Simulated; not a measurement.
According to HSE06 in a plane-wave PAW code, NaI in the rock salt structure (Fm-3m) relaxes to a = 6.489 Å. Na has 6 nearest neighbours from 3.24 Å (octahedral); I has 6 nearest neighbours from 3.24 Å (octahedral).

It is gapped at this level: 4.65 eV (direct). The valence maximum lies at Γ and the conduction minimum at Γ.

An equation-of-state fit gives a bulk modulus of 15.8 GPa. Bader charges are Na +0.87, I -0.87 e.

Measured, for comparison: gap (eV) 5.90 [temperature not stated; as given in arXiv:2211.14644] against 4.65 (no spin–orbit coupling); a (Å) 6.409 [0 K or low temperature; as given in Klaus Doll, Hermann Stoll, Physical review. B, Condensed matter (1998), arXiv:cond-mat/9801031] against 6.489; B₀ (GPa) 17.9 [0 K or low temperature; 4 K; as given in Klaus Doll, Hermann Stoll, Physical review. B, Condensed matter (1998), arXiv:cond-mat/9801031] against 15.8. The calculation is for a static lattice.

Symmetry was held in the HSE06 relaxation. The hybrid was solved on a coarse mesh, the path and, where they were found, the r²SCAN edge points; its band edges are the extreme levels among these. Scalar-relativistic: spin–orbit coupling is off unless named, which matters more the heavier the elements.

Potentials: the later of the program's two PAW sets.
